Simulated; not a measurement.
# SiH3+ (triplet): trial inputs and their diagnosis at distance Si1–H2 = 1.211 Å

3 inputs are run for SiH3+ (triplet) as typed; the log has to tell whether the result can be used and what must change.

Method: the settings change from run to run; program: unnamed code, Gaussian basis.

15 further runs of the same task are left out: 11 that didn't finish, 4 set aside as unsound or not needed.

**1. The system**

The geometry derives from a PBE0/def2-TZVP stationary point (not a proven minimum). One bond is set to the value named and the two fragments are kept rigid.

4 atoms, charge 1, spin multiplicity 3.

Atoms are counted from 1 here; the program's logs count them from 0.

Bond lengths: Si1–H2 1.211 Å, Si1–H3 1.694 Å, Si1–H4 1.694 Å. Angles: H2–Si1–H3 105.3°, H2–Si1–H4 105.3°, H3–Si1–H4 30.1°.

**2. Attempt 1**

in.yaml reads:

```yaml
crystal:
  periodic: [false, false, false]
  atoms:
    - {symbol: Si, position_ang: [0.000000, 0.059753, -0.083260]}
    - {symbol: H, position_ang: [0.000000, -0.989659, -0.687623]}
    - {symbol: H, position_ang: [0.439321, -0.337659, 1.503794]}
    - {symbol: H, position_ang: [-0.439321, -0.337659, 1.503794]}
basis:
  gaussian: {orbitals: def2-mTZVP}
total_charge: 1
magnetization: {spin_polarized: false, initial_magnetization: 2}
correlation: {method: sc_nevpt2, electrons: outside_noble_gas}
```

Started as:

```console
$ dft run in.yaml --threads 1 --pin off --events-out ev --progress --plain --max-ram 2393MiB
```

Output:

```text
Error: this correlation method needs an active space: name one as the reference
```

Run time: 0.03 s. Hardware: 1 thread of AMD EPYC 7R43, shared host.

**Diagnosis.** The run was refused. This method needs an active space and has none. Cure: add an active_space block.

**3. Attempt 2**

in.yaml reads:

```yaml
crystal:
  periodic: [false, false, false]
  atoms:
    - {symbol: Si, position_ang: [0.000000, 0.059753, -0.083260]}
    - {symbol: H, position_ang: [0.000000, -0.989659, -0.687623]}
    - {symbol: H, position_ang: [0.439321, -0.337659, 1.503794]}
    - {symbol: H, position_ang: [-0.439321, -0.337659, 1.503794]}
basis:
  gaussian: {orbitals: cc-pVDZ}
total_charge: 1
magnetization: {spin_polarized: false, initial_magnetization: 2}
correlation: {method: fic_mrcisd_q, electrons: outside_noble_gas, active_space: {window: {electrons: 4, orbitals: 4}, states: [{multiplicity: 3, irrep: 12, weights: [1]}]}}
scf: {lower_state_search: off}
```

Launched as before.

Output:

```text
Functional definition: HF
  name "HF"
  cite "Fock, Z. Phys. 61, 126 (1930) doi:10.1007/BF01340294"
  parent pbe
  exchange = exact_x
  correlation = 0
these checks for a lower state are left out or cut short: stability, starts, cluster_reference, orbital_swaps, neighbouring_geometries, increment
the irreps are read with x along [-0.000, 1.000, 0.000], y along [0.000, 0.000, -1.000] and z along [-1.000, -0.000, -0.000] of the geometry given
627 factors; integrals over basis functions are off by at most 1.6e-7 eV
mean field evaluation 1: about -7896.1225 eV, gradient 9.1e0 eV
mean field evaluation 2: about -7896.1254 eV, gradient 9.1e0 eV
mean field evaluation 4: about -7896.9394 eV, gradient 5.6e-1 eV
mean field evaluation 8: about -7896.9452 eV, gradient 8.3e-4 eV
mean field -7896.94517553 eV, -290.2073824591 hartree, gradient 1.4e-6 eV, S^2 2.000000; 0 other end points of the search recorded, 0 dependent functions left out
reference -7896.94517553 eV, -290.2073824591 hartree; 9, 7 occupied and 24, 26 virtual orbitals, 627 factors
Error: the irrep 12 is not accepted for these orbitals, which take A', A'', or 1 to 2
```

Run time: 0.21 s. Hardware: 1 thread of AMD EPYC 7R43, shared host.

What is wrong: The run stopped with an error. The symmetry label isn't in the molecule's group. To mend it, name an irrep that the log lists.

**4. Attempt 3**

in.yaml reads:

```yaml
crystal:
  periodic: [false, false, false]
  atoms:
    - {symbol: Si, position_ang: [0.050000, -0.689659, -0.637623]}
    - {symbol: H, position_ang: [0.000000, -0.989659, -0.687623]}
    - {symbol: H, position_ang: [0.439321, -0.337659, 1.503794]}
    - {symbol: H, position_ang: [-0.439321, -0.337659, 1.503794]}
basis:
  gaussian: {orbitals: STO-3G}
total_charge: 1
magnetization: {spin_polarized: true, initial_magnetization: 2}
correlation: {method: ccsdtq, electrons: outside_noble_gas}
scf: {lower_state_search: off}
output: {forces: true}
```

The command is unchanged.

Output:

```text
Functional definition: HF
  name "HF"
  cite "Fock, Z. Phys. 61, 126 (1930) doi:10.1007/BF01340294"
  parent pbe
  exchange = exact_x
  correlation = 0
these checks for a lower state are left out or cut short: starts, cluster_reference, orbital_swaps, neighbouring_geometries, increment
179 factors; integrals over basis functions are off by at most 2.5e-8 eV
mean field evaluation 1: about -7645.3110 eV, gradient 9.6e0 eV
mean field evaluation 2: about -7645.3144 eV, gradient 9.6e0 eV
mean field evaluation 4: about -7645.8337 eV, gradient 7.9e-1 eV
mean field evaluation 8: about -7645.8476 eV, gradient 3.5e-6 eV
mean field -7645.84759274 eV, -280.9797164917 hartree, gradient 3.0e-6 eV, S^2 2.002635; 0 other end points of the search recorded, 0 dependent functions left out
5 core orbitals not correlated: weight in the atoms' cores, before any rotation towards them, 0.998 or more for the frozen orbitals, at most 0.002 for the correlated occupied ones
reference -7645.84759274 eV, -280.9797164917 hartree; 4, 2 occupied and 3, 5 virtual orbitals, 179 factors
second order -0.65954972 eV of doubles, -0.00000000 eV of singles
cycle   1  -0.87583197 eV  change   -2.2e-1 eV  update   4.0e-2
cycle   2  -1.00157458 eV  change   -1.3e-1 eV  update   1.7e-2
cycle   3  -1.00931167 eV  change   -7.7e-3 eV  update   4.9e-3
cycle   4  -1.01104266 eV  change   -1.7e-3 eV  update   1.9e-3
cycle   5  -1.01129048 eV  change   -2.5e-4 eV  update   1.1e-3
cycle   6  -1.01105193 eV  change    2.4e-4 eV  update   4.6e-4
cycle   7  -1.01127139 eV  change   -2.2e-4 eV  update   2.4e-4
cycle   8  -1.01125691 eV  change    1.4e-5 eV  update   9.9e-5
cycle   9  -1.01121486 eV  change    4.2e-5 eV  update   4.8e-5
cycle  10  -1.01123391 eV  change   -1.9e-5 eV  update   1.8e-5
cycle  11  -1.01124034 eV  change   -6.4e-6 eV  update   8.8e-6
cycle  12  -1.01123280 eV  change    7.5e-6 eV  update   4.4e-6
cycle  13  -1.01123257 eV  change    2.3e-7 eV  update   1.9e-6
cycle  14  -1.01123373 eV  change   -1.2e-6 eV  update   1.3e-6
cycle  15  -1.01123388 eV  change   -1.5e-7 eV  update   9.5e-7
cycle  16  -1.01123350 eV  change    3.7e-7 eV  update   6.8e-7
cycle  17  -1.01123346 eV  change    4.0e-8 eV  update   3.0e-7
the calculation of the forces begins
Total energy: -7646.85882621 eV, -281.0168786361 hartree
Atom 0 at     0.050000    -0.689659    -0.637623 Å, force   168.526959  1011.258719   168.537968 eV/Å
Atom 1 at     0.000000    -0.989659    -0.687623 Å, force  -168.527802 -1011.141559  -168.146555 eV/Å
Atom 2 at     0.439321    -0.337659     1.503794 Å, force    -2.897323    -0.063472    -0.194230 eV/Å
Atom 3 at    -0.439321    -0.337659     1.503794 Å, force     2.898166    -0.053688    -0.197183 eV/Å
Dipole moment:     0.008757     0.092486     0.101899 e Å
Checks for a lower state left out: starts, cluster_reference, orbital_swaps, neighbouring_geometries, increment
```

Wall time 36 s (1 thread of AMD EPYC 7R43, shared host).

What is wrong: The run converged, which proves nothing about the input. One atom lies on top of another. The shortest distance is 0.31 Å, against 0.88 Å in the geometry of step 1. Its energy belongs to another geometry. To mend it, restore its position.

**5. How the runs ended**

```csv
attempt,level,ended,cause,time
1,'sc_nevpt2'/def2-mTZVP,refused,this method needs an active space and has none,0.03 s
2,"MRCISD+Q(4,4)/cc-pVDZ",stopped by an error,the symmetry label isn't in the molecule's group,0.21 s
3,CCSDTQ on UHF/STO-3G,converged,one atom lies on top of another,36 s
```

1 refused, 1 stopped by an error, 1 converged. The input that converges on a wrong geometry or spin is the dangerous one: no error points at it, so geometry and ⟨S²⟩ have to be checked.
